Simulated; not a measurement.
Q: CaF$_{2}$ (fluorite, Fm-3m) is relaxed with PBE (plane waves, PAW). What lattice parameters of the conventional cell result?

A: a = 5.511 Å.

Q: Is it a metal or does it have a gap at this level?

A: A gap of 7.14 eV, indirect.

Measured, for comparison: gap (eV) 11.80 [indirect; temperature not stated; as given in E. Cadelano, G. Cappellini, The European Physical Journal B (2011), arXiv:1107.5962] against 7.14; a (Å) 5.466 [temperature not stated; as given in M. Råsander, M. A. Moram, The Journal of Chemical Physics (2015), arXiv:1505.02379] against 5.511. The calculation is for a static lattice.

Symmetry was held in the PBE relaxation.

Potentials: the earlier of the program's two PAW sets.
